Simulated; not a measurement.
According to PBE in a plane-wave PAW code, P in the black phosphorus structure (Cmce) relaxes to a = 3.311 Å, b = 11.294 Å, c = 4.566 Å. P has 3 nearest neighbours from 2.23 Å (trigonal pyramidal).

It is gapped at this level: 0.14 eV (direct).

Measured, for comparison: gap (eV) 0.35 [temperature not stated; as given in arXiv:1807.05623] against 0.14; V (Å³/atom) 18.97 [temperature not stated; as given in S. Appalakondaiah, G. Vaitheeswaran, S. Lebègue et al., Physical Review B (2012), arXiv:1211.3512] against 21.34. The calculation is for a static lattice.

Symmetry was held in the PBE relaxation. The volume lies 12 % above the measured one (temperature not stated; as given in S. Appalakondaiah, G. Vaitheeswaran, S. Lebègue et al., Physical Review B (2012), arXiv:1211.3512). A crystal of weakly bound layers computed without a dispersion correction: the cell and the soft elastic constants depend strongly on that.

Potentials: the later of the program's two PAW sets.
